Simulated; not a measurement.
A calculation on rhombohedral A7 Bi returned lattice constant a 4.617 Å, lattice parameter c 12.120 Å.

For reference: lattice constant a 4.533 Å (measured, low temperature, zero-point motion not removed, hexagonal setting; as tabulated in Arnaud et al. (2016), arXiv:1602.08959); lattice parameter c 11.796 Å (measured, low temperature, zero-point motion not removed, hexagonal setting; as tabulated in Arnaud et al. (2016), arXiv:1602.08959).

**Question.** Which level of theory produced these numbers?
A. rVV10
B. PBE0
C. Hartree–Fock
D. PBE+SOC

**Answer.** A, rVV10

The others give: Hartree–Fock 4.399 Å, 22.722 Å; PBE+SOC 4.638 Å, 12.349 Å; PBE0 4.498 Å, 12.442 Å.

Unless a cell is named, each level is at its own relaxed cell (Hartree–Fock 63.46, PBE+SOC 38.33, PBE0 36.33, rVV10 37.29 Å³/atom).

Caveats: for a layered or molecular solid the relaxed cell lies over 5 % above the published volume, where the minimum can be shallow (Hartree–Fock, PBE+SOC, rVV10); under Hartree–Fock the layers have all but come apart, at nearly zero pressure over a wide range of volumes, so its c is only loosely determined; the cell comes from a level without a dispersion term, which matters for the spacing of layers, chains or molecules (Hartree–Fock, PBE+SOC, PBE0). The program's density-functional and Hartree–Fock values are scalar-relativistic unless marked +SOC, with PAW data made under PBE.
